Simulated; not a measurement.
LiTaO3 in space group R3c (No. 161; Li on 6a, Ta on 6a, O on 18b), LDA in a plane-wave PAW code, all energies at zero smearing, with the estimated change up to a 700 eV cutoff added, with one set of potentials and settings (totals compare only within such a set). Cell of 10 atoms (2 Li, 2 Ta, 6 O): -23112.897 eV.

```csv
element,reference phase,E (eV/atom)
Li,"P6_3/mmc, 2 atoms in the cell",-201.6436
Ta,"Im-3m, 1 atoms in the cell",-9682.6136
O,"C2/m, 4 atoms in the cell, spin-polarised",-552.6518
```

Formation energy per atom, worked out: (-23112.897 − 2×(-201.6436) − 2×(-9682.6136) − 6×(-552.6518))/10 = -2.847 eV/atom (-275 kJ per mol of atoms), at 0 K, without zero-point energy or fitted corrections.

Measured, for comparison: ΔH_f (eV/atom) -2.94 [room temperature; 298 K; as given in Amanda Wang, Ryan Kingsbury, Matthew McDermott et al., Scientific Reports (2021), doi:10.1038/s41598-021-94550-5] against -2.85. The calculation is for a static lattice.

The LDA relaxation kept the symmetry of its start. No spin polarisation was allowed. The references are the lowest solids computed at this level, not always the standard phases (solids in place of the gases). Spin–orbit coupling is left out wherever it is not named.

Potentials: the later of the program's two PAW sets.
